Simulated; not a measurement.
### Question
ZrB$_{2}$ in space group P6/mmm (No. 191; Zr on 1a, B on 2d) is relaxed with PBEsol (plane waves, PAW). What lattice parameters of the conventional cell result?

### Answer
a = 3.155 Å, c = 3.507 Å.

### Question
Is it a metal or does it have a gap at this level?

### Answer
No gap at this level.

Measured, for comparison: a (Å) 3.170 [room temperature; as given in Yanhui Zhang, Alessandro Lunghi, Stefano Sanvito, Acta Materialia (2020), arXiv:1911.03307] against 3.155; c (Å) 3.532 [room temperature; as given in Yanhui Zhang, Alessandro Lunghi, Stefano Sanvito, Acta Materialia (2020), arXiv:1911.03307] against 3.507. The calculation is for a static lattice.

The PBEsol relaxation kept the symmetry of its start; of distortions, only those at the zone centre were tested. The run is not spin-polarised. Spin–orbit coupling is left out wherever it is not named.

Potentials: the later of the program's two PAW sets.
